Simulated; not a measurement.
# CaSe: computed property card

CaSe (rock salt, space group No. 225), a = b = c = 5.9349 Å, α = β = γ = 90.00°; the cell used has 2 atoms.

Space group Fm-3m (No. 225), rock salt; conventional cell a = 5.9349 Å, b = 5.9349 Å, c = 5.9349 Å, α = 90.00°, β = 90.00°, γ = 90.00°.

Method: the unnamed program at the r²SCAN level (PAW). Geometry: relaxed at this level of theory. Other levels are named where they apply.

Cell and energy:

```
Item                                                          Result
-----------------------------------------------------  -------------
Volume per atom                                             26.13 Å³
Density                                                   3.78 g/cm³
Formation energy from the elements (no fitted shifts)  -2.32 eV/atom
```

Electronic structure:

```
Quantity                                                                                                                  Result
---------------------------------------------------------------------  ---------------------------------------------------------
Band gap                                                                                                      2.52 eV (indirect)
Valence-band maximum                                                                                                        at Γ
Conduction-band minimum                                                                              at X (3 equivalent valleys)
Smallest direct gap on the standard path                                                                                 3.46 eV
Electron effective mass                                                                    0.29, 0.29, 1.4 mₑ (principal values)
Electron effective mass with spin–orbit coupling                                           0.29, 0.29, 1.4 mₑ (principal values)
Hole effective mass, band 1 of 3 at the edge                           1.00 along [100], 1.00 along [110], 0.78 along [111] (mₑ)
Hole effective mass, band 2 of 3 at the edge                           1.00 along [100], 0.70 along [110], 0.78 along [111] (mₑ)
Hole effective mass, band 3 of 3 at the edge                           0.20 along [100], 0.22 along [110], 0.22 along [111] (mₑ)
Hole effective mass with spin–orbit coupling, band 1 of 2 at the edge  0.96 along [100], 0.80 along [110], 0.75 along [111] (mₑ)
Hole effective mass with spin–orbit coupling, band 2 of 2 at the edge  0.26 along [100], 0.27 along [110], 0.28 along [111] (mₑ)
HSE06 gap on the r²SCAN cell                                                                                             3.00 eV
Gap with spin–orbit coupling                                                                                             2.39 eV
```

Mechanics:

```
Item                                                                          Result
--------------------------------------------  --------------------------------------
Bulk modulus (Birch–Murnaghan fit)                                          52.0 GPa
Pressure derivative B′                                                           4.1
Elastic constants (relaxed ions, GPa)              C11 = 116, C12 = 19.9, C44 = 29.8
Mechanical stability                          stable (all eigenvalues of C positive)
Hill bulk and shear moduli                                         52.0 and 36.1 GPa
Young's modulus                                                             88.0 GPa
Poisson's ratio                                                                 0.22
Debye temperature from the elastic constants                                   343 K
```

Dielectric response:

```
Property                                                                Result
--------------------------------------------------------  --------------------
Electronic dielectric constant ε∞ (DFPT)                                  5.08
Static dielectric constant ε0 (ions relaxed, cell fixed)                  11.1
Born charges (a third of the trace)                       Ca +2.33, Se -2.33 e
```

Phonons:

```
Quantity                                                                  Result
--------------------------------------------------  ----------------------------
Highest zone-centre frequency (without LO–TO term)                     180 cm^-1
Zone-centre stability                                     no imaginary mode at Γ
Dynamical stability on the path                     stable (no imaginary branch)
Zero-point energy                                                  28.2 meV/atom
Vibrational entropy at 300 K                             34.9 J/(K·mol of atoms)
```

Charges:

```
Property                      Value
-------------  --------------------
Bader charges  Ca +1.51, Se -1.51 e
```

Measured values beside these (the calculation is for a static lattice, so differences also hold thermal and zero-point effects unless the basis says static lattice):

| quantity | measured | r²SCAN | basis and source |
|---|---|---|---|
| gap (eV) | 3.85 | 2.52 (2.39 with spin–orbit coupling); HSE06 3.00 | indirect; temperature not stated; as given in arXiv:2211.14644 |
| a (Å) | 5.916 | 5.935 | room temperature; as given in M J Lucero, T M Henderson, G E Scuseria, Journal of Physics Condensed Matter (2012), arXiv:1111.4515 |
| B₀ (GPa) | 51.0 | 52.0 | temperature not stated; as given in S. C. Rakesh Roshan, N. Yedukondalu, Rajmohan Muthaiah et al., ACS Applied Energy Materials (2021), arXiv:2110.13857 |
| ω_TO (cm⁻¹) | 168 | 180 | temperature not stated; as given in S. C. Rakesh Roshan, N. Yedukondalu, Rajmohan Muthaiah et al., ACS Applied Energy Materials (2021), arXiv:2110.13857 |
| ΔH_f (eV/atom) | -1.91 | -2.32 | room temperature; 298 K; as given in Amanda Wang, Ryan Kingsbury, Matthew McDermott et al., Scientific Reports (2021), doi:10.1038/s41598-021-94550-5 |

The r²SCAN relaxation kept the symmetry of its start. The references are the lowest solids computed at this level, not always the standard phases. Spin–orbit coupling is left out wherever it is not named.

Potentials: the later of the program's two PAW sets.
